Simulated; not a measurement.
According to PBE+D3(BJ) in a plane-wave PAW code, Na in the bcc (W type) structure (Im-3m) relaxes to a = 4.081 Å.

Electronic character: metallic (no gap).

Measured, for comparison: a (Å) 4.214 [static lattice; 0 K; as given in Daniel Mejia-Rodriguez, S. B. Trickey, Physical review. B. (2018), arXiv:1807.09216] against 4.081. The calculation is for a static lattice.

The cell was relaxed with PBE+D3(BJ) under the symmetry of its start. The pairwise dispersion correction was not fitted to metals.

Potentials: the later of the program's two PAW sets.
